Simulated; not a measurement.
System: fcc Pt. Method: PBEsol (plane waves, PAW).

Numerical settings: plane-wave cutoff 520 eV, 28×28×28 k mesh, Fermi–Dirac smearing of width 0.052 eV, scalar-relativistic PAW data made under PBE.

Computed at the level's own relaxed cell.

```
Pt
1.0
    0.00000     1.95913     1.95913
    1.95913     0.00000     1.95913
    1.95913     1.95913     0.00000
Pt
1
Direct
  0.00000   0.00000   0.00000
```

Q: Give the elastic tensor (Voigt notation, GPa, ions relaxed, in the Cartesian axes of the cell as printed).

A: 
```
  356.9   252.1   252.1     0.0     0.0     0.0
  252.1   356.9   252.1     0.0     0.0     0.0
  252.1   252.1   356.9     0.0     0.0     0.0
    0.0     0.0     0.0    76.3     0.0     0.0
    0.0     0.0     0.0     0.0    76.3     0.0
    0.0     0.0     0.0     0.0     0.0    76.3
```

Measured, for comparison: elastic constant C11 358 GPa, elastic constant C12 254 GPa, elastic constant C44 77.4 GPa (0 K, low-temperature values given for 0 K; zero-point effects included; as tabulated in Li et al. (2021), arXiv:2102.01972). Computed less measured: elastic constant C11 -0.3 %, elastic constant C44 -1.4 %.

Spin–orbit coupling is not included.

The computed numbers hold no vibrational or temperature effects.
